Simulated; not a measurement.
## Data sheet: Ir (DFT)

Ir:
```yaml
crystal:
  lattice:
    - [0.00000, 1.93529, 1.93529]
    - [1.93529, 0.00000, 1.93529]
    - [1.93529, 1.93529, 0.00000]
  atoms:
    - { symbol: Ir, position: [0.00000, 0.00000, 0.00000] }
```

Space group Fm-3m (No. 225), fcc (Cu type); conventional cell a = b = c = 3.8706 Å, α = β = γ = 90.00°.

Method: the unnamed program at the PBE level (PAW). Geometry: relaxed at this level of theory. Other levels are named where they apply.

### Cell and energy

```
Property               Value
---------------  -----------
Volume per atom     14.50 Å³
Density          22.02 g/cm³
```

### Electronic structure

```
Quantity                                                                     Value
------------------------------------  --------------------------------------------
Electronic character                                             metallic (no gap)
Density of states at the Fermi level  0.93 states/eV per atom (mean over ±0.08 eV)
```

### Mechanics

```
Quantity                                                                       Value
--------------------------------------------  --------------------------------------
Bulk modulus (Birch–Murnaghan fit)                                           347 GPa
Pressure derivative B′                                                           5.1
Elastic constants (relaxed ions, GPa)                C11 = 585, C12 = 229, C44 = 256
Mechanical stability                          stable (all eigenvalues of C positive)
Hill bulk and shear moduli                                           348 and 221 GPa
Young's modulus                                                              548 GPa
Poisson's ratio                                                                 0.24
Debye temperature from the elastic constants                                   429 K
```

Measured values beside these (the calculation is for a static lattice, so differences also hold thermal and zero-point effects unless the basis says static lattice):

```tsv
quantity	measured	PBE	basis and source
a (Å)	3.831	3.871	static lattice; 0 K; static lattice: zero-point anharmonic expansion removed; as given in Daniel Mejia-Rodriguez, S. B. Trickey, Physical review. B. (2018), arXiv:1807.09216
B₀ (GPa)	365	347	static lattice; 0 K; corrected for temperature and zero-point phonon effects; as given in H. Levämäki, M. P. J. Punkkinen, K. Kokko et al., Physical Review B (2014), arXiv:1402.3671
C11 (GPa)	590	585	temperature not stated; as given in Michael J. Mehl, Dimitrios A. Papaconstantopoulos, Physical review. B, Condensed matter (1996), arXiv:mtrl-th/9602003
C12 (GPa)	249	229	temperature not stated; as given in Michael J. Mehl, Dimitrios A. Papaconstantopoulos, Physical review. B, Condensed matter (1996), arXiv:mtrl-th/9602003
C44 (GPa)	262	256	temperature not stated; as given in Michael J. Mehl, Dimitrios A. Papaconstantopoulos, Physical review. B, Condensed matter (1996), arXiv:mtrl-th/9602003
```

Symmetry was held in the PBE relaxation. No spin polarisation was allowed. As this level gives no gap, shear constants depend on the k-mesh and smearing (Fermi–Dirac, 0.1 eV here). Scalar-relativistic: spin–orbit coupling is off unless named, which matters more the heavier the elements.

Potentials: the later of the program's two PAW sets.
